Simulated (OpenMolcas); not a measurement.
# revTPSS/6-311G(d,p) run of C2H7N (dimethylamine), part 2 of 2

OpenMolcas 26.06.

## 3. The distorted shape

The input, job.inp:

```
&GATEWAY
BASLIB=$CurrDir
COORD
10
angstrom
C        0.724146      -0.017499      -0.801000
N        1.120946      -0.599199       0.460300
C        2.526646      -0.928699       0.506300
H       -1.910600       0.690500      -0.714000
H        0.840146      -0.759599      -1.596700
H        1.312446       0.870301      -1.091100
H        0.891746       0.032101       1.216400
H        2.739146      -1.719599      -0.219300
H        2.788246      -1.310499       1.495300
H        3.194546      -0.081099       0.274000
BASIS=6-311Gss
GROUP=NoSym
&SEWARD
&SCF
KSDFT=2
1.0 MGGA_X_REVTPSS
1.0 MGGA_C_REVTPSS
PRORBITALS=1 1
&ALASKA
```

The basis set 6-311G** is read from a file made from the Basis Set Exchange's data (not shown).

Run with:

```sh
$ export MOLCAS_MEM=1860
$ pymolcas job.inp > job.log
```

Output:

```text
--- Start Module: gateway ---

                                              &GATEWAY

                       available to each process: 1.9 GB of memory, 1 thread

 Basis Set     1 Label: C.6-311GSS
 Basis set is read from library:.
 basistype.tbl is not found

 Basis Set     2 Label: N.6-311GSS
 Basis set is read from library:.
 basistype.tbl is not found

 Basis Set     3 Label: C.6-311GSS
 Basis set is read from library:.
 basistype.tbl is not found

 Basis Set     4 Label: H.6-311GSS
 Basis set is read from library:.
 basistype.tbl is not found

++    Symmetry information:
      ---------------------

                    Character Table for C1

                             E
                    a        1  x, y, xy, Rz, z, xz, Ry, yz, Rx, I
--

++    Basis set information:
      ----------------------

      Basis set label: C.6-311GSS.........

      Electronic valence basis set:
      ------------------
      Associated Effective Charge   6.000000 au
      Associated Actual Charge      6.000000 au
      Nuclear Model: Point charge

      Shell  nPrim  nBasis  Cartesian Spherical Contaminant
         s      11       4        X
         p       5       3        X
         d       1       1                 X

      Basis set label: N.6-311GSS.........

      Electronic valence basis set:
      ------------------
      Associated Effective Charge   7.000000 au
      Associated Actual Charge      7.000000 au
      Nuclear Model: Point charge

      Shell  nPrim  nBasis  Cartesian Spherical Contaminant
         s      11       4        X
         p       5       3        X
         d       1       1                 X

      Basis set label: C.6-311GSS.........

      Electronic valence basis set:
      ------------------
      Associated Effective Charge   6.000000 au
      Associated Actual Charge      6.000000 au
      Nuclear Model: Point charge

      Shell  nPrim  nBasis  Cartesian Spherical Contaminant
         s      11       4        X
         p       5       3        X
         d       1       1                 X

      Basis set label: H.6-311GSS.........

      Electronic valence basis set:
      ------------------
      Associated Effective Charge   1.000000 au
      Associated Actual Charge      1.000000 au
      Nuclear Model: Point charge

      Shell  nPrim  nBasis  Cartesian Spherical Contaminant
         s       5       3        X
         p       1       1        X
--

++    Molecular structure info:
      -------------------------

                    ************************************************
                    **** Cartesian Coordinates / bohr, angstrom ****
                    ************************************************

     Center  Label                x              y              z                     x              y              z
        1      C1               1.368438      -0.033068      -1.513671              0.724146      -0.017499      -0.801000
        2      N2               2.118281      -1.132322       0.869841              1.120946      -0.599199       0.460300
        3      C3               4.774669      -1.754987       0.956768              2.526646      -0.928699       0.506300
[... 6 lines of this table left out ...]
       10      H10              6.036817      -0.153255       0.517785              3.194546      -0.081099       0.274000

                    ***************************************
                    *    InterNuclear Distances / bohr    *
                    ***************************************

               1 C1            2 N2            3 C3            4 H4            5 H5            6 H6
    1 C1       0.000000
    2 N2       2.729790        0.000000
    3 C3       4.546480        2.729774        0.000000
    4 H4       5.158197        6.609336        9.219092        0.000000
[... 5 lines of this table left out ...]
   10 H10      5.092644        4.054311        2.085970        9.933926        5.825471        4.747299

               7 H7            8 H8            9 H9           10 H10
    7 H7       0.000000
    8 H8       5.523231        0.000000
    9 H9       4.422554        3.332368        0.000000
   10 H10      4.706829        3.346158        3.363541        0.000000

                    *******************************************
                    *    InterNuclear Distances / angstrom    *
                    *******************************************

               1 C1            2 N2            3 C3            4 H4            5 H5            6 H6
    1 C1       0.000000
    2 N2       1.444542        0.000000
    3 C3       2.405894        1.444534        0.000000
    4 H4       2.729600        3.497510        4.878534        0.000000
[... 5 lines of this table left out ...]
   10 H10      2.694911        2.145449        1.103848        5.256807        3.082707        2.512162

               7 H7            8 H8            9 H9           10 H10
    7 H7       0.000000
    8 H8       2.922768        0.000000
    9 H9       2.340315        1.763413        0.000000
   10 H10      2.490747        1.770711        1.779909        0.000000

[... 84 lines left out ...]
      Nuclear repulsion energy =   81.30038093
[... 66 lines left out ...]
++ Convergence information
                                   [...]      iterations: Energy and convergence statistics
[... 17 lines left out ...]
  21  -134.992029632  -361.284505885   144.992095320  -1.47E-08*   3.70E-05    6.26E-06     2.30E-04   1.23E+02   QNRc2DIIS    1.
  22  -134.992029633  -361.284464753   144.992054187  -1.00E-09*   1.29E-05    2.75E-06     1.52E-04   1.23E+02   QNRc2DIIS    1.
  23  -134.992029633  -361.284441241   144.992030675  -3.19E-10    1.44E-06    2.63E-07     4.90E-05   1.23E+02   QNRc2DIIS    1.

       Convergence after  23 Iterations
--

 *****************************************************************************************************************************
 *                                             SCF/KS-DFT Program, Final results                                             *
 *                                                       Final Results                                                       *
 *****************************************************************************************************************************

::    Total KS-DFT energy                            -134.9920296334
      One-electron energy                            -361.2844412405
      Two-electron energy                             144.9920306745
      Nuclear repulsion energy                         81.3003809326
      Kinetic energy (interpolated)                   134.2566693431
      Virial theorem                                    1.0054772720
      Total spin, S(S+1)                                0.0000000000
      Total spin, S                                     0.0000000000
      Max non-diagonal density matrix element           0.0000008638
      Max non-diagonal Fock matrix element              0.0000001999

      All orbitals with orbital energies smaller than  E(LUMO)+0.5 are printed

++    Molecular orbitals:
      -------------------

      Title: RKS-DFT orbitals

      Molecular orbitals for symmetry species 1: a

          Orbital            1         2         3         4         5         6         7         8         9        10
          Energy          -14.1443  -10.0873  -10.0553   -0.8734   -0.6648   -0.6003   -0.4646   -0.4259   -0.4162   -0.3757
          Occ. No.          2.0000    2.0000    2.0000    2.0000    2.0000    2.0000    2.0000    2.0000    2.0000    2.0000

          Orbital           11        12        13        14        15        16        17        18        19        20
          Energy           -0.3555   -0.2300   -0.2045   -0.1514    0.0295    0.0586    0.0751    0.0886    0.1040    0.1279
          Occ. No.          2.0000    2.0000    2.0000    0.0000    0.0000    0.0000    0.0000    0.0000    0.0000    0.0000

          Orbital           21        22        23        24        25        26
          Energy            0.1532    0.2166    0.2717    0.2865    0.3141    0.3354
          Occ. No.          0.0000    0.0000    0.0000    0.0000    0.0000    0.0000

--

++    Molecular charges:
      ------------------

      Mulliken charges per centre and basis function type
      ---------------------------------------------------

                C1      N2      C3      H4      H5      H6      H7      H8      H9      H10
      1s       3.2945  3.5459  3.1692  1.1642  0.8526  0.8637  0.7483  0.8629  0.8586  0.8911
      2px      0.8807  1.1703  0.7976  0.0002  0.0042  0.0065  0.0102  0.0033  0.0036  0.0059
      2pz      0.8594  1.0939  1.1000  0.0000  0.0082  0.0045  0.0141  0.0079  0.0108  0.0048
[... 8 lines of this table left out ...]
      N-E     -0.0929 -0.3383 -0.1884 -0.1644  0.1267  0.1155  0.2131  0.1176  0.1213  0.0898

      Total electronic charge=   26.000000

      Total            charge=   -0.000000
--

++    Molecular properties:
      ---------------------

      Charge (e):
                      =   -0.0000
      Dipole Moment (debye):
      Origin of the operator (angstrom)=    1.4346   -0.4892    0.0504
                   X=  3.5177E+00               Y= -1.4028E-01               Z=  7.1003E-01           Total=  3.5914E+00
      Quadrupole Moment (debye*angstrom):
      Origin of the operator (angstrom)=    1.4346   -0.4892    0.0504
                  XX= -2.9811E+01              XY=  1.7213E+00              XZ= -1.9138E+00              YY= -2.2726E+01
                  YZ=  1.5514E+00              ZZ= -1.9893E+01
      In traceless form (debye*angstrom)
                  XX= -8.5012E+00              XY=  2.5819E+00              XZ= -2.8707E+00              YY=  2.1260E+00
                  YZ=  2.3272E+00              ZZ=  6.3752E+00
--

--- Stop Module: scf /rc=_RC_ALL_IS_WELL_ ---
--- Module scf spent 26 seconds ---

--- Start Module: alaska ---

                                              &ALASKA

                       available to each process: 1.9 GB of memory, 1 thread

                     Threshold for contributions to the gradient: 1.000E-07

                    ********************************************
                    * Symmetry Adapted Cartesian Displacements *
                    ********************************************

           Irreducible representation : a
           Basis function(s) of irrep: x, y, xy, Rz, z, xz, Ry, yz, Rx, I

 Basis Label        Type   Center Phase
   1   C1           x         1     1
   2   C1           y         1     1
   3   C1           z         1     1
   4   N2           x         2     1
   5   N2           y         2     1
   6   N2           z         2     1
   7   C3           x         3     1
   8   C3           y         3     1
   9   C3           z         3     1
  10   H4           x         4     1
  11   H4           y         4     1
  12   H4           z         4     1
  13   H5           x         5     1
  14   H5           y         5     1
  15   H5           z         5     1
  16   H6           x         6     1
  17   H6           y         6     1
  18   H6           z         6     1
  19   H7           x         7     1
  20   H7           y         7     1
  21   H7           z         7     1
  22   H8           x         8     1
  23   H8           y         8     1
  24   H8           z         8     1
  25   H9           x         9     1
  26   H9           y         9     1
  27   H9           z         9     1
  28   H10          x        10     1
  29   H10          y        10     1
  30   H10          z        10     1

                     No automatic utilization of translational and rotational invariance of the energy is employed.

 DFT contribution computed for a moving grid.

 Conventional ERI gradients!

 **************************************************
 *              Molecular gradients               *
 **************************************************

  Irreducible representation: a
 ------------------------------------------------------------------------------------------
                              X                       Y                       Z
 ------------------------------------------------------------------------------------------
  C1               -2.13119074697543E-02    1.65182069612411E-02   -1.28354086136575E-02
  N2                3.44803308349206E-02   -1.50998212679081E-02    1.44117535521566E-02
  C3               -1.68128501423110E-02    1.09844016611795E-02    5.71836776478030E-03
[... 6 lines of this table left out ...]
  H10              -1.40939047279964E-04   -2.68800080688347E-03    1.95835833305180E-04
 ------------------------------------------------------------------------------------------

--- Stop Module: alaska /rc=_RC_ALL_IS_WELL_ ---
--- Module alaska spent 4 seconds ---

.##################.
.# Happy landing! #.
.##################.

    Timing: Wall=33.84 User=30.13 System=3.69
```

Run time: 34 s. Hardware: 1 thread of Arm Neoverse V1, shared host; peak memory 0.53 GiB.

## 4. What came out

What follows sums up all 2 parts.

Level: revTPSS/6-311G**.

```
                                                         quantity          value
                                        first shape: total energy  -135.17952 Eh
                                       first shape: dipole moment         0.92 D
                                         first shape: HOMO energy       -4.91 eV
                                         first shape: LUMO energy        1.08 eV
                                       first shape: HOMO–LUMO gap        5.98 eV
                            first shape: largest force on an atom     0.680 eV/Å
                                    distorted shape: total energy  -134.99203 Eh
                                   distorted shape: dipole moment         3.59 D
                                     distorted shape: HOMO energy       -5.57 eV
                                     distorted shape: LUMO energy       -4.12 eV
                                   distorted shape: HOMO–LUMO gap        1.44 eV
                        distorted shape: largest force on an atom     2.073 eV/Å
energy change with the C1–H4 bond stretched from 1.092 to 2.730 Å       5.102 eV
```

**Reading.** One bond (distorted shape) is far stretched, which a spin-restricted single reference describes badly; a broken-symmetry solution may lie lower. With the C1–H4 bond stretched from 1.092 to 2.730 Å the energy rises by 5.10 eV (118 kcal/mol). The first shape isn't relaxed at this level, so the change isn't measured from a minimum. A restricted reference can't describe the breaking bond well at this length. The largest force (first shape) is 0.68 eV/Å: the shape isn't a stationary point for this species at this level. Experiment gives 1.03 D for the dipole moment (NIST CCCBDB), so the computed value is 0.11 D (11 %) too low.
